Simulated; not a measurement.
# SiH4O (singlet): one geometry, many settings at distance O1–H3 along a hydrogen transfer = 1.367 Å

Aim: run SiH4O (singlet) at one geometry under a spread of methods and options, and see what each costs and gives.

Method: the settings change from run to run; program: unnamed code, Gaussian basis.

8 further runs of the same task are left out: 1 for a mislabelled method, 6 that didn't finish, 1 set aside as unsound or not needed.

**1. What is computed**

The geometry derives from fragments relaxed apart (PBE0/def2-TZVP) and kept rigid, so it is no stationary point. A hydrogen atom is moved between rigid fragments.

6 atoms, charge 0, spin multiplicity 1.

Atoms are counted from 1 here; the program's logs count them from 0.

Bond lengths: O1–H2 0.960 Å, Si4–H5 1.526 Å, Si4–H6 1.526 Å. Angles: H5–Si4–H6 91.2°.

**2. CISD/6-31G**

in.yaml reads:

```yaml
crystal:
  periodic: [false, false, false]
  atoms:
    - {symbol: O, position_ang: [-1.995902, 0.017219, 0.000000]}
    - {symbol: H, position_ang: [-2.245212, 0.943795, 0.000000]}
    - {symbol: H, position_ang: [-0.628902, 0.017219, 0.000000]}
    - {symbol: Si, position_ang: [1.116098, 0.017219, 0.000000]}
    - {symbol: H, position_ang: [1.728278, -0.857065, 1.090012]}
    - {symbol: H, position_ang: [1.728278, -0.857065, -1.090012]}
basis:
  gaussian: {orbitals: 6-31G}
hamiltonian: {pseudopotentials: {relativity: scalar}}
correlation: {active_space: {ras: {orbitals: [13, 0, 17], electrons: 26, max_holes: 2, max_particles: 2}, fixed_orbitals: true}}
```

On the command line:

```console
dft run in.yaml --threads 1 --pin off --events-out ev --progress --plain --max-ram 2393MiB
```

The program printed:

```text
Functional definition: HF
  name "HF"
  cite "Fock, Z. Phys. 61, 126 (1930) doi:10.1007/BF01340294"
  parent pbe
  exchange = exact_x
  correlation = 0
346 factors; integrals over basis functions are off by at most 3.4e-4 eV
mean field evaluation 1: about -9967.7592 eV, gradient 3.9e1 eV
mean field evaluation 2: about -9967.7607 eV, gradient 3.9e1 eV
mean field evaluation 4: about -9971.7228 eV, gradient 2.8e0 eV
mean field evaluation 8: about -9971.8304 eV, gradient 2.1e-1 eV
mean field -9971.83147748 eV, -366.4580476471 hartree, gradient 4.7e-6 eV, S^2 0.000000; 0 other end points of the search recorded, 0 dependent functions left out
reference -9971.83147748 eV, -366.4580476471 hartree; 13, 13 occupied and 17, 17 virtual orbitals, 346 factors
state -9977.56343454 eV, -366.6686931841 hartree
Total energy: -9977.56343454 eV, -366.6686931841 hartree
Relativity: scalar
```

Wall time 2.7 s (1 thread of Arm Neoverse V1, shared host).

From the report: 37,874 determinants.

**3. CCSD(T) on RHF/cc-pVDZ**

in.yaml: that of step 2 with these lines changed.

```diff
@@ -10,4 +10,5 @@
 basis:
-  gaussian: {orbitals: 6-31G}
-hamiltonian: {pseudopotentials: {relativity: scalar}}
-correlation: {active_space: {ras: {orbitals: [13, 0, 17], electrons: 26, max_holes: 2, max_particles: 2}, fixed_orbitals: true}}
+  gaussian: {orbitals: cc-pVDZ, fitting: {mean_field: def2-universal-jkfit}}
+magnetization: {spin_polarized: false}
+correlation: {method: ccsd_t, electrons: outside_noble_gas}
+scf: {omitted_lower_state_checks: [cluster_reference]}
```

Same command.

The program printed:

```text
Functional definition: HF
  name "HF"
  cite "Fock, Z. Phys. 61, 126 (1930) doi:10.1007/BF01340294"
  parent pbe
  exchange = exact_x
  correlation = 0
these checks for a lower state are left out or cut short: cluster_reference
277 factors; integrals over basis functions are off by at most 3.8e-1 eV
mean field evaluation 1: about -9953.4811 eV, gradient 4.1e1 eV
mean field evaluation 2: about -9954.3226 eV, gradient 4.2e1 eV
mean field evaluation 4: about -9957.8785 eV, gradient 1.4e0 eV
mean field evaluation 8: about -9957.9128 eV, gradient 1.5e-6 eV
mean field -9957.91275576 eV, -365.9465440586 hartree, gradient 1.5e-6 eV, S^2 0.000000; 0 other end points of the search recorded, 0 dependent functions left out; unrestricted orbitals would lower it
6 core orbitals not correlated: weight in the atoms' cores, before any rotation towards them, 1.000 or more for the frozen orbitals, at most 0.000 for the correlated occupied ones
reference -9957.91275576 eV, -365.9465440586 hartree; 7, 7 occupied and 39, 39 virtual orbitals, 277 factors
second order -8.71246122 eV of doubles, -0.00000000 eV of singles
cycle   1  -9.13186273 eV  change   -4.2e-1 eV  update   1.0e-1
cycle   2  -9.46947159 eV  change   -3.4e-1 eV  update   4.7e-2
cycle   3  -9.64999239 eV  change   -1.8e-1 eV  update   3.4e-2
cycle   4  -9.65468296 eV  change   -4.7e-3 eV  update   1.5e-2
cycle   5  -9.65810126 eV  change   -3.4e-3 eV  update   9.2e-3
cycle   6  -9.66318892 eV  change   -5.1e-3 eV  update   4.1e-3
cycle   7  -9.66183044 eV  change    1.4e-3 eV  update   2.0e-3
cycle   8  -9.66126023 eV  change    5.7e-4 eV  update   1.0e-3
cycle   9  -9.66191874 eV  change   -6.6e-4 eV  update   5.2e-4
cycle  10  -9.66202437 eV  change   -1.1e-4 eV  update   2.5e-4
cycle  11  -9.66188799 eV  change    1.4e-4 eV  update   1.3e-4
cycle  12  -9.66197870 eV  change   -9.1e-5 eV  update   5.3e-5
cycle  13  -9.66198106 eV  change   -2.4e-6 eV  update   2.2e-5
cycle  14  -9.66199749 eV  change   -1.6e-5 eV  update   1.1e-5
cycle  15  -9.66200327 eV  change   -5.8e-6 eV  update   3.9e-6
perturbative correction -0.32655556 eV, -0.0120006957 hartree
Total energy: -9967.90131460 eV, -366.3136168253 hartree
Checks for a lower state left out: cluster_reference
```

Run time: 0.57 s. Hardware: 1 thread of Arm Neoverse V1, shared host.

From the report: correlation -9.9886 eV; T1 0.027; largest double amplitude 0.18.

**4. CCSD(T) on UHF/STO-3G**

in.yaml: that of step 3 with these lines changed.

```diff
@@ -10,5 +10,4 @@
 basis:
-  gaussian: {orbitals: cc-pVDZ, fitting: {mean_field: def2-universal-jkfit}}
-magnetization: {spin_polarized: false}
-correlation: {method: ccsd_t, electrons: outside_noble_gas}
-scf: {omitted_lower_state_checks: [cluster_reference]}
+  gaussian: {orbitals: STO-3G}
+magnetization: {spin_polarized: true, initial_magnetization: 0}
+correlation: {method: ccsd_t, electrons: outside_noble_gas, diis_vectors: 4}
```

The command is unchanged.

The program printed:

```text
Functional definition: HF
  name "HF"
  cite "Fock, Z. Phys. 61, 126 (1930) doi:10.1007/BF01340294"
  parent pbe
  exchange = exact_x
  correlation = 0
210 factors; integrals over basis functions are off by at most 3.4e-5 eV
mean field evaluation 1: about -9833.3510 eV, gradient 2.2e1 eV
mean field evaluation 2: about -9833.4056 eV, gradient 2.2e1 eV
mean field evaluation 4: about -9837.8788 eV, gradient 1.8e0 eV
mean field evaluation 8: about -9837.9580 eV, gradient 8.4e-2 eV
mean field evaluation 16: about -9839.1629 eV, gradient 1.3e-1 eV
mean field evaluation 32: about -9838.2019 eV, gradient 1.6e-4 eV
mean field evaluation 64: about -9838.2019 eV, gradient 2.3e-6 eV
mean field evaluation 96: about -9838.2068 eV, gradient 6.1e-4 eV
mean field evaluation 128: about -9838.2019 eV, gradient 1.0e-3 eV
mean field evaluation 160: about -9830.6771 eV, gradient 7.7e0 eV
mean field evaluation 192: about -9838.2019 eV, gradient 5.5e-4 eV
mean field evaluation 224: about -9837.9047 eV, gradient 1.3e-1 eV
mean field evaluation 256: about -9835.8347 eV, gradient 7.5e-3 eV
mean field evaluation 288: about -9839.1530 eV, gradient 4.0e-2 eV
mean field evaluation 320: about -9838.2019 eV, gradient 4.0e-2 eV
mean field evaluation 352: about -9837.9582 eV, gradient 2.0e-6 eV
mean field -9839.15304524 eV, -361.5822051950 hartree, gradient 2.5e-6 eV, S^2 0.885172; 13 other end points of the search recorded, 0 dependent functions left out
determinant -9839.15304524 eV, -361.5822051950 hartree, with singles and doubles -9841.91482149 eV, -361.6836986003 hartree
determinant -9838.20193614 eV, -361.5472525805 hartree, with singles and doubles -9840.68604422 eV, -361.6385418686 hartree
determinant -9835.83466943 eV, -361.4602571334 hartree, with singles and doubles -9840.13019515 eV, -361.6181147921 hartree
determinant -9837.95816085 eV, -361.5382940038 hartree, with singles and doubles -9842.11983274 eV, -361.6912326249 hartree
6 core orbitals not correlated: weight in the atoms' cores, before any rotation towards them, 1.000 or more for the frozen orbitals, at most 0.000 for the correlated occupied ones
reference -9839.15304524 eV, -361.5822051950 hartree; 7, 7 occupied and 5, 5 virtual orbitals, 210 factors
second order -1.68299096 eV of doubles, -0.00000000 eV of singles
cycle   1  -2.76314663 eV  change   -1.4e-3 eV  update   1.0e-2
cycle   2  -2.77618833 eV  change   -1.3e-2 eV  update   9.5e-3
cycle   3  -2.79468232 eV  change   -1.8e-2 eV  update   7.4e-3
cycle   4  -2.82548178 eV  change   -3.1e-2 eV  update   5.4e-3
cycle   5  -2.84464175 eV  change   -1.9e-2 eV  update   2.4e-3
cycle   6  -2.85056757 eV  change   -5.9e-3 eV  update   8.0e-4
cycle   7  -2.85178471 eV  change   -1.2e-3 eV  update   4.0e-4
cycle   8  -2.85215999 eV  change   -3.8e-4 eV  update   2.4e-4
cycle   9  -2.85209425 eV  change    6.6e-5 eV  update   1.2e-4
cycle  10  -2.85195551 eV  change    1.4e-4 eV  update   7.1e-5
cycle  11  -2.85185621 eV  change    9.9e-5 eV  update   5.3e-5
cycle  12  -2.85187211 eV  change   -1.6e-5 eV  update   4.4e-5
cycle  13  -2.85195436 eV  change   -8.2e-5 eV  update   4.0e-5
cycle  14  -2.85204894 eV  change   -9.5e-5 eV  update   3.4e-5
cycle  15  -2.85216010 eV  change   -1.1e-4 eV  update   2.8e-5
cycle  16  -2.85224210 eV  change   -8.2e-5 eV  update   1.9e-5
cycle  17  -2.85227104 eV  change   -2.9e-5 eV  update   1.1e-5
cycle  18  -2.85227730 eV  change   -6.3e-6 eV  update   6.8e-6
cycle  19  -2.85227919 eV  change   -1.9e-6 eV  update   3.8e-6
perturbative correction -0.06456804 eV, -0.0023728317 hartree
WARN: the results are in doubt because among natural orbitals full CI differs from the method by -0.117 eV
Total energy: -9842.06989247 eV, -361.6893973536 hartree
In doubt: among natural orbitals full CI differs from the method by -0.117 eV
```

Run time: 0.78 s. Hardware: 1 thread of Arm Neoverse V1, shared host.

From the report: ⟨S²⟩ of the determinant 0.885 (pure singlet: 0.00); correlation -2.9168 eV; T1 0.051; largest double amplitude 0.18. The determinant is far from a pure spin state, so its energy mixes those of several spin states (harmless only where they are near-degenerate, as at dissociation). Mind the lines of doubt at the end of the log.

**5. BCCD(T) on RHF/cc-pVDZ**

in.yaml: that of step 4 with these lines changed.

```diff
@@ -10,4 +10,4 @@
 basis:
-  gaussian: {orbitals: STO-3G}
-magnetization: {spin_polarized: true, initial_magnetization: 0}
-correlation: {method: ccsd_t, electrons: outside_noble_gas, diis_vectors: 4}
+  gaussian: {orbitals: cc-pVDZ}
+magnetization: {spin_polarized: false}
+correlation: {method: bccd_t, electrons: valence}
```

Launched as before.

The program printed:

```text
Functional definition: HF
  name "HF"
  cite "Fock, Z. Phys. 61, 126 (1930) doi:10.1007/BF01340294"
  parent pbe
  exchange = exact_x
  correlation = 0
486 factors; integrals over basis functions are off by at most 1.4e-3 eV
mean field evaluation 1: about -9953.4797 eV, gradient 4.1e1 eV
mean field evaluation 2: about -9953.4808 eV, gradient 4.1e1 eV
mean field evaluation 4: about -9957.7797 eV, gradient 3.3e0 eV
mean field evaluation 8: about -9957.9114 eV, gradient 2.8e-1 eV
mean field evaluation 16: about -9957.8775 eV, gradient 1.4e0 eV
mean field -9957.91307727 eV, -365.9465558737 hartree, gradient 4.5e-6 eV, S^2 0.000000; 0 other end points of the search recorded, 0 dependent functions left out; unrestricted orbitals would lower it
mean field evaluation 32: about -9958.8531 eV, gradient 1.6e-1 eV
6 core orbitals not correlated: weight in the atoms' cores, before any rotation towards them, 1.000 or more for the frozen orbitals, at most 0.000 for the correlated occupied ones
reference -9957.91307727 eV, -365.9465558737 hartree; 7, 7 occupied and 39, 39 virtual orbitals, 486 factors
second order -8.72072908 eV of doubles, -0.00000000 eV of singles
cycle   1  -9.14922080 eV  change   -4.3e-1 eV  update   1.0e-1
cycle   2  -9.46501132 eV  change   -3.2e-1 eV  update   4.9e-2
cycle   3  -9.64012471 eV  change   -1.8e-1 eV  update   3.6e-2
cycle   4  -9.64086672 eV  change   -7.4e-4 eV  update   1.5e-2
cycle   5  -9.63894155 eV  change    1.9e-3 eV  update   9.4e-3
cycle   6  -9.64089555 eV  change   -2.0e-3 eV  update   3.7e-3
cycle   7  -9.63849875 eV  change    2.4e-3 eV  update   1.7e-3
cycle   8  -9.63766638 eV  change    8.3e-4 eV  update   7.5e-4
cycle   9  -9.63788309 eV  change   -2.2e-4 eV  update   3.8e-4
cycle  10  -9.63801650 eV  change   -1.3e-4 eV  update   1.8e-4
cycle  11  -9.63793305 eV  change    8.3e-5 eV  update   9.0e-5
cycle  12  -9.63799879 eV  change   -6.6e-5 eV  update   4.9e-5
cycle  13  -9.63800870 eV  change   -9.9e-6 eV  update   2.0e-5
cycle  14  -9.63801215 eV  change   -3.5e-6 eV  update   9.4e-6
perturbative correction -0.34871411 eV, -0.0128150070 hartree
Total energy: -9967.89980352 eV, -366.3135612943 hartree
```

It took 1.1 s on 1 thread of Arm Neoverse V1, shared host.

From the report: correlation -9.9867 eV; largest double amplitude 0.18.

**6. MP2 on UHF/STO-3G**

in.yaml: that of step 5 with these lines changed.

```diff
@@ -10,4 +10,5 @@
 basis:
-  gaussian: {orbitals: cc-pVDZ}
-magnetization: {spin_polarized: false}
-correlation: {method: bccd_t, electrons: valence}
+  gaussian: {orbitals: STO-3G}
+magnetization: {spin_polarized: true, initial_magnetization: 0}
+correlation: {method: mp2, electrons: valence}
+output: {forces: true}
```

The command is unchanged.

The program printed:

```text
Functional definition: HF
  name "HF"
  cite "Fock, Z. Phys. 61, 126 (1930) doi:10.1007/BF01340294"
  parent pbe
  exchange = exact_x
  correlation = 0
210 factors; integrals over basis functions are off by at most 3.4e-5 eV
mean field evaluation 1: about -9833.3510 eV, gradient 2.2e1 eV
mean field evaluation 2: about -9833.4056 eV, gradient 2.2e1 eV
mean field evaluation 4: about -9837.8788 eV, gradient 1.8e0 eV
mean field evaluation 8: about -9837.9580 eV, gradient 8.4e-2 eV
mean field evaluation 16: about -9839.1629 eV, gradient 1.3e-1 eV
mean field evaluation 32: about -9838.2019 eV, gradient 1.6e-4 eV
mean field evaluation 64: about -9839.1530 eV, gradient 3.6e-4 eV
mean field evaluation 96: about -9838.8567 eV, gradient 5.0e0 eV
mean field -9839.15304524 eV, -361.5822051950 hartree, gradient 2.5e-6 eV, S^2 0.885172; 11 other end points of the search recorded, 0 dependent functions left out
6 core orbitals not correlated: weight in the atoms' cores, before any rotation towards them, 1.000 or more for the frozen orbitals, at most 0.000 for the correlated occupied ones
reference -9839.15304524 eV, -361.5822051950 hartree; 7, 7 occupied and 5, 5 virtual orbitals, 210 factors
second order -1.68299096 eV of doubles, -0.00000000 eV of singles
the calculation of the forces begins
Total energy: -9840.83603620 eV, -361.6440539721 hartree
Atom 0 at    -1.995902     0.017219     0.000000 Å, force     2.124529    -4.774448    -0.000000 eV/Å
Atom 1 at    -2.245212     0.943795     0.000000 Å, force    -0.490812     4.298468     0.000000 eV/Å
Atom 2 at    -0.628902     0.017219     0.000000 Å, force     0.325414     0.320637     0.000000 eV/Å
Atom 3 at     1.116098     0.017219     0.000000 Å, force     0.060455    -2.230931    -0.000000 eV/Å
Atom 4 at     1.728278    -0.857065     1.090012 Å, force    -1.009793     1.193137    -0.655284 eV/Å
Atom 5 at     1.728278    -0.857065    -1.090012 Å, force    -1.009793     1.193137     0.655284 eV/Å
Dipole moment:     0.028753     0.389885     0.000000 e Å
```

Run time: 0.36 s. Hardware: 1 thread of Arm Neoverse V1, shared host.

From the report: ⟨S²⟩ of the determinant 0.885 (pure singlet: 0.00). The determinant is far from a pure spin state, so its energy mixes those of several spin states (harmless only where they are near-degenerate, as at dissociation).

(Part 1 of 2 ends here.)
